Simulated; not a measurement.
With the unnamed program at the PBE level (PAW), BAs in the zinc blende structure (F-43m) relaxes to a = 4.809 Å. As has 4 nearest neighbours from 2.08 Å (tetrahedral); B has 4 nearest neighbours from 2.08 Å (tetrahedral). Against the elements it lies at -0.027 eV/atom, with no fitted shifts.

The Kohn–Sham gap is 1.20 eV (indirect). The valence maximum lies at Γ and the conduction minimum on the Γ–X line, 80 % of the way from Γ (6 equivalent valleys). The screened hybrid HSE06 puts the gap at 1.84 eV. Gap from PBE with spin–orbit coupling: 1.14 eV. The electron mass is 0.22, 0.22, 1.1 mₑ (principal values).

The bulk modulus is 131 GPa. The relaxed-ion elastic constants in GPa are C11 = 267, C12 = 63.7, C44 = 145. The elastic constants imply a Debye temperature near 673 K. Perturbation theory gives ε∞ = 9.86. Letting the ions move raises it to ε0 = 9.94. Born charges are As +0.44, B -0.44 e. The phonon dispersion is stable (no imaginary branch). Without the LO–TO term the highest mode at Γ lies at 677 cm⁻¹. Bader charges are As -0.12, B +0.12 e.

Measured, for comparison: gap (eV) 1.82 [indirect, absorption edge; room temperature; sources disagree; as given in Joon Sang Kang, Man Li, Huan Wu et al., Applied Physics Letters (2019), arXiv:1911.11281] against 1.20 (1.14 with spin–orbit coupling); HSE06 1.84; a (Å) 4.777 [room temperature; as given in M J Lucero, T M Henderson, G E Scuseria, Journal of Physics Condensed Matter (2012), arXiv:1111.4515] against 4.809; B₀ (GPa) 142 [temperature not stated; as given in PMC11618452 (zinc blende boron arsenide), quoting Tian et al.] against 131. The calculation is for a static lattice.

Symmetry was held in the PBE relaxation. The references are the lowest solids computed at this level, not always the standard phases. Spin–orbit coupling is left out wherever it is not named.

Potentials: the later of the program's two PAW sets.
